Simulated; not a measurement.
# CHAl (singlet): correlated methods under varied settings

What do other methods and options give for CHAl (singlet) at this geometry, and how long do they take?

Program: an electronic-structure code, Gaussian basis. Level of theory: the settings change from run to run. These are calculated values, not measurements.

13 further runs of the same task are left out: 2 for a known fault of the program, 8 that didn't finish, 3 set aside as unsound or not needed.

## (1) What is computed

The geometry is a PBE0/def2-TZVP stationary point (not a proven minimum).

3 atoms, charge 0, spin multiplicity 1.

Atoms are counted from 1 here; the program's logs count them from 0.

Bond lengths: Al1–C2 1.850 Å, C2–H3 1.096 Å. Angles: Al1–C2–H3 134.6°.

Coordinates:

```xyz
3
charge 0, multiplicity 1
Al    0.0000    0.0337    0.6210
C     0.0000   -0.1249   -1.2226
H     0.0000    0.5868   -2.0559
```

## (2) MP2 on RHF/STO-3G

in.yaml

```yaml
crystal:
  periodic: [false, false, false]
  atoms:
    - {symbol: Al, position_ang: [0.000000, 0.033682, 0.621048]}
    - {symbol: C, position_ang: [0.000000, -0.124908, -1.222629]}
    - {symbol: H, position_ang: [0.000000, 0.586788, -2.055880]}
basis:
  gaussian: {orbitals: STO-3G}
magnetization: {spin_polarized: false}
correlation: {method: mp2, electrons: all}
```

The run is started by

```console
dft run in.yaml --threads 1 --pin off --events-out ev --progress --plain --max-ram 2393MiB
```

The log of the run:

```text
Functional definition: HF
  name "HF"
  cite "Fock, Z. Phys. 61, 126 (1930) doi:10.1007/BF01340294"
  parent pbe
  exchange = exact_x
  correlation = 0
169 factors; integrals over basis functions are off by at most 5.4e-5 eV
mean field evaluation 1: about -7526.1854 eV, gradient 2.6e1 eV
mean field evaluation 2: about -7526.2035 eV, gradient 2.6e1 eV
mean field evaluation 4: about -7529.8320 eV, gradient 3.9e0 eV
mean field evaluation 8: about -7530.1451 eV, gradient 6.6e-2 eV
mean field evaluation 16: about -7530.1773 eV, gradient 3.4e-1 eV
mean field evaluation 32: about -7530.1435 eV, gradient 3.6e-6 eV
mean field evaluation 64: about -7530.1435 eV, gradient 4.6e-2 eV
mean field -7530.50896260 eV, -276.7411000131 hartree, gradient 5.6e-7 eV, S^2 0.000000; 7 other end points of the search recorded, 0 dependent functions left out; unrestricted orbitals would lower it
unrestricted determinant -7532.18169057 eV, -276.8025716323 hartree, S^2 1.0796
reference -7530.50896260 eV, -276.7411000131 hartree; 10, 10 occupied and 5, 5 virtual orbitals, 169 factors
second order -1.59388008 eV of doubles, -0.00000000 eV of singles
WARN: the method's energy lies above the unrestricted determinant's, so it is not that of the lowest state
Total energy: -7532.10284268 eV, -276.7996740257 hartree
```

Wall time 0.12 s (1 thread of Arm Neoverse V2, shared host).

The report marks this result as in doubt.

## (3) CCSD(T)/6-31G

Changes to in.yaml since step 2:

```diff
@@ -7,4 +7,5 @@
 basis:
-  gaussian: {orbitals: STO-3G}
-magnetization: {spin_polarized: false}
-correlation: {method: mp2, electrons: all}
+  gaussian: {orbitals: 6-31G}
+magnetization: {spin_polarized: true, initial_magnetization: 0}
+hamiltonian: {xc: {name: PBE}, pseudopotentials: {relativity: none}}
+correlation: {method: ccsd_t, electrons: valence}
```

The command is unchanged.

The log of the run, shortened:

```text
Functional definition: PBE
  name "PBE"
  cite "Perdew, Burke & Ernzerhof, Phys. Rev. Lett. 77, 3865 (1996) doi:10.1103/PhysRevLett.77.3865"
  parent pbe
[...]
297 factors; integrals over basis functions are off by at most 2.7e-4 eV
[...]
mean field -7639.34999588 eV, -280.7409342113 hartree, gradient 3.1e-9 eV, S^2 0.989603; 18 other end points of the search recorded, 0 dependent functions left out
6 core orbitals not correlated: weight in the atoms' cores, before any rotation towards them, 1.000 or more for the frozen orbitals, at most 0.000 for the correlated occupied ones
reference -7623.59805268 eV, -280.1620609758 hartree; 4, 4 occupied and 14, 14 virtual orbitals, 297 factors
second order -2.87165671 eV of doubles, -0.34953060 eV of singles
cycle   1  -3.24571748 eV  change   -2.1e-2 eV  update   9.8e-2
[...]
cycle  26  -3.84311970 eV  change    2.9e-6 eV  update   1.2e-6
perturbative correction -0.28645153 eV, -0.0105268996 hartree
WARN: the results are in doubt because among natural orbitals full CI differs from the method by +0.758 eV
Total energy: -7627.72762391 eV, -280.3138199193 hartree
In doubt: among natural orbitals full CI differs from the method by +0.758 eV
```

Run time: 8.5 s. Hardware: 1 thread of Arm Neoverse V2, shared host.

From the report: ⟨S²⟩ of the determinant 0.990 (pure singlet: 0.00); correlation -4.1296 eV; T1 0.048; largest double amplitude 0.21. The determinant is far from a pure spin state, so its energy mixes those of several spin states (harmless only where they are near-degenerate, as at dissociation). The orbitals are Kohn-Sham ones, so correlation energy and T1 don't compare with those on Hartree-Fock orbitals. The program marks this result as in doubt; its last lines say why.

## (4) CCSD(T)/def2-SVP

in.yaml

```yaml
crystal:
  periodic: [false, false, false]
  atoms:
    - {symbol: Al, position_ang: [0.000000, 0.033682, 0.621048]}
    - {symbol: C, position_ang: [0.000000, -0.124908, -1.222629]}
    - {symbol: H, position_ang: [0.000000, 0.586788, -2.055880]}
basis:
  gaussian: {orbitals: def2-SVP}
magnetization: {spin_polarized: false}
hamiltonian: {xc: {name: PBE0}, pseudopotentials: {relativity: scalar}}
correlation: {method: ccsd_t, electrons: outside_noble_gas}
```

Launched as before.

The log of the run, shortened:

```text
Functional definition: PBE0
  name "PBE0"
  cite "Adamo & Barone, J. Chem. Phys. 110, 6158 (1999) doi:10.1063/1.478522"
  cite "Perdew, Burke & Ernzerhof, Phys. Rev. Lett. 77, 3865 (1996) doi:10.1103/PhysRevLett.77.3865"
  parent pbe
[...]
357 factors; integrals over basis functions are off by at most 7.8e-4 eV
[...]
mean field -7648.31353997 eV, -281.0703383809 hartree, gradient 2.8e-6 eV, S^2 0.000000; 4 other end points of the search recorded, 0 dependent functions left out; unrestricted orbitals would lower it
unrestricted determinant -7633.75805338 eV, -280.5354341147 hartree, S^2 1.1990
6 core orbitals not correlated: weight in the atoms' cores, before any rotation towards them, 1.000 or more for the frozen orbitals, at most 0.000 for the correlated occupied ones
reference -7631.67312198 eV, -280.4588142991 hartree; 4, 4 occupied and 27, 27 virtual orbitals, 357 factors
second order -5.13216302 eV of doubles, -0.23252363 eV of singles
cycle   1  -5.18918311 eV  change    1.7e-1 eV  update   1.6e-1
[...]
cycle  18  -5.73992451 eV  change    3.4e-6 eV  update   2.2e-6
perturbative correction -0.42138660 eV, -0.0154856721 hartree
WARN: the results are in doubt because among natural orbitals full CI differs from the method by -0.084 eV
Total energy: -7637.83443310 eV, -280.6852383063 hartree
Relativity: scalar
In doubt: among natural orbitals full CI differs from the method by -0.084 eV
```

Run time: 1.6 s. Hardware: 1 thread of Arm Neoverse V2, shared host.

From the report: correlation -6.1613 eV; T1 0.024; largest double amplitude 0.17. The orbitals are Kohn-Sham ones, so correlation energy and T1 don't compare with those on Hartree-Fock orbitals. The program marks this result as in doubt; its last lines say why.

## (5) CCSDTQ on RHF/STO-3G

in.yaml

```yaml
crystal:
  periodic: [false, false, false]
  atoms:
    - {symbol: Al, position_ang: [0.000000, 0.033682, 0.621048]}
    - {symbol: C, position_ang: [0.000000, -0.124908, -1.222629]}
    - {symbol: H, position_ang: [0.000000, 0.586788, -2.055880]}
basis:
  gaussian: {orbitals: STO-3G, fitting: {mean_field: def2-universal-jkfit}}
magnetization: {spin_polarized: false}
correlation: {method: ccsdtq, electrons: valence}
scf: {lower_state_search: full}
```

Launched as before.

The log of the run, shortened:

```text
Functional definition: HF
  name "HF"
  cite "Fock, Z. Phys. 61, 126 (1930) doi:10.1007/BF01340294"
  parent pbe
[...]
221 factors; integrals over basis functions are off by at most 7.0e-3 eV
[...]
mean field -7530.51962976 eV, -276.7414920243 hartree, gradient 2.5e-6 eV, S^2 0.000000; 6 other end points of the search recorded, 0 dependent functions left out; unrestricted orbitals would lower it
determinant -7530.51962976 eV, -276.7414920243 hartree, with singles and doubles -7532.74971867 eV, -276.8234462800 hartree
determinant -7530.15404702 eV, -276.7280571062 hartree, with singles and doubles -7533.15668421 eV, -276.8384019878 hartree
determinant -7530.51962976 eV, -276.7414920243 hartree, with singles and doubles -7533.02637800 eV, -276.8336133227 hartree
determinant -7530.15404702 eV, -276.7280571062 hartree, with singles and doubles -7533.22911348 eV, -276.8410637142 hartree
[...]
unrestricted determinant -7532.19196908 eV, -276.8029493604 hartree, S^2 1.0795
6 core orbitals not correlated: weight in the atoms' cores, before any rotation towards them, 1.000 or more for the frozen orbitals, at most 0.000 for the correlated occupied ones
reference -7530.15404702 eV, -276.7280571062 hartree; 4, 4 occupied and 5, 5 virtual orbitals, 221 factors
second order -1.70059793 eV of doubles, -0.00000000 eV of singles
cycle   1  -2.11912608 eV  change   -4.2e-1 eV  update   1.1e-1
[...]
cycle  31  -3.31587607 eV  change   -3.3e-8 eV  update   2.6e-7
Total energy: -7533.46992309 eV, -276.8499133043 hartree
```

Wall time 1.3 s (1 thread of Arm Neoverse V2, shared host).

From the report: correlation -3.3159 eV; T1 0.111; largest double amplitude 0.36.

## (6) BCCD(T) on RHF/def2-SVPD

in.yaml

```yaml
crystal:
  periodic: [false, false, false]
  atoms:
    - {symbol: Al, position_ang: [0.000000, 0.033682, 0.621048]}
    - {symbol: C, position_ang: [0.000000, -0.124908, -1.222629]}
    - {symbol: H, position_ang: [0.000000, 0.586788, -2.055880]}
basis:
  gaussian: {orbitals: def2-SVPD}
magnetization: {spin_polarized: false}
correlation: {method: bccd_t, electrons: outside_noble_gas}
scf: {lower_state_search: light}
output: {forces: true}
```

The command is unchanged.

The log of the run, shortened:

```text
Functional definition: HF
  name "HF"
  cite "Fock, Z. Phys. 61, 126 (1930) doi:10.1007/BF01340294"
  parent pbe
[...]
495 factors; integrals over basis functions are off by at most 1.2e-3 eV
[...]
mean field -7621.24476511 eV, -280.0755792527 hartree, gradient 2.3e-8 eV, S^2 0.000000; 9 other end points of the search recorded, 0 dependent functions left out; unrestricted orbitals would lower it
[...]
determinant -7621.24476511 eV, -280.0755792527 hartree, with singles and doubles -7626.33803815 eV, -280.2627535843 hartree
determinant -7621.09557703 eV, -280.0700966918 hartree, with singles and doubles -7626.69179046 eV, -280.2757537420 hartree
determinant -7621.24476511 eV, -280.0755792527 hartree, with singles and doubles -7626.32735426 eV, -280.2623609587 hartree
determinant -7621.09557703 eV, -280.0700966918 hartree, with singles and doubles -7626.70048625 eV, -280.2760733063 hartree
[...]
reference -7621.09557703 eV, -280.0700966918 hartree; 4, 4 occupied and 42, 42 virtual orbitals, 495 factors
second order -4.42674136 eV of doubles, -0.00000000 eV of singles
cycle   1  -5.49280729 eV  change    1.1e-1 eV  update   9.2e-2
[...]
cycle  20  -5.50019426 eV  change   -7.7e-7 eV  update   4.2e-7
perturbative correction -0.47490293 eV, -0.0174523609 hartree
WARN: the results are in doubt because among natural orbitals full CI differs from the method by -0.095 eV
[...]
Total energy: -7627.07067422 eV, -280.2896774635 hartree
Atom 0 at     0.000000     0.033682     0.621048 Å, force    -0.000000     0.087390     0.126173 eV/Å
Atom 1 at     0.000000    -0.124908    -1.222629 Å, force    -0.000000    -0.406287     0.048921 eV/Å
Atom 2 at     0.000000     0.586788    -2.055880 Å, force    -0.000000     0.318898    -0.175094 eV/Å
Dipole moment:    -0.000000    -0.033506     0.345043 e Å
In doubt: among natural orbitals full CI differs from the method by -0.095 eV
```

It took 4.9 s on 1 thread of Arm Neoverse V2, shared host.

From the report: correlation -5.9751 eV; largest double amplitude 0.17. Mind the lines of doubt at the end of the log.

## (7) All runs side by side

 † marks a result that the program doubts.

```tsv
level	correlated	functions	energy (eV)	time
MP2 on RHF/STO-3G †	all	15	-7532.1028	0.12 s
CCSD(T)/6-31G (on PBE orbitals) †	valence	24	-7627.7276	8.5 s
CCSD(T)/def2-SVP (on PBE0 orbitals, relativity set) †	outside noble gas	37	-7637.8344	1.6 s
CCSDTQ on RHF/STO-3G	valence	15	-7533.4699	1.3 s
BCCD(T) on RHF/def2-SVPD †	outside noble gas	52	-7627.0707	4.9 s
```

## (8) Summary of results

| quantity | value |
| --- | --- |
| runs | 5 |
| quickest | MP2 on RHF/STO-3G †, 0.12 s |
| slowest | CCSD(T)/6-31G (on PBE orbitals) †, 8.5 s |

**Reading.** Total energies in different bases, with other cores or another treatment of relativity can't be set against each other. CCSD(T)/6-31G (on PBE orbitals) † took 71 times as long as MP2 on RHF/STO-3G †; the jobs differ in more than the method.
